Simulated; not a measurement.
La$_{2}$O$_{3}$ (La2O3 or Ni2Al3 type, P-3m1), plane-wave PAW PBE, all energies at zero smearing, with the estimated change up to a 700 eV cutoff added, with one set of potentials and settings (totals compare only within such a set). Cell of 5 atoms (2 La, 3 O): -14212.508 eV.

```tsv
element	reference phase	E (eV/atom)
La	P6_3/mmc, 4 atoms in the cell	-6250.3045
O	C2/m, 4 atoms in the cell, spin-polarised	-565.0042
```

Formation energy per atom, worked out: (-14212.508 − 2×(-6250.3045) − 3×(-565.0042))/5 = -3.377 eV/atom (-326 kJ per mol of atoms), at 0 K, without zero-point energy or fitted corrections.

Measured, for comparison: ΔH_f (eV/atom) -3.72 [room temperature; 298 K; as given in Yubo Zhang, Daniil A. Kitchaev, Julia Yang et al., npj Computational Materials (2018), doi:10.1038/s41524-018-0065-z] against -3.38. The calculation is for a static lattice.

The PBE relaxation kept the symmetry of its start. The references are the lowest solids computed at this level, not always the standard phases (solids in place of the gases). Scalar-relativistic: spin–orbit coupling is off unless named, which matters more the heavier the elements.

Potentials: the earlier of the program's two PAW sets.
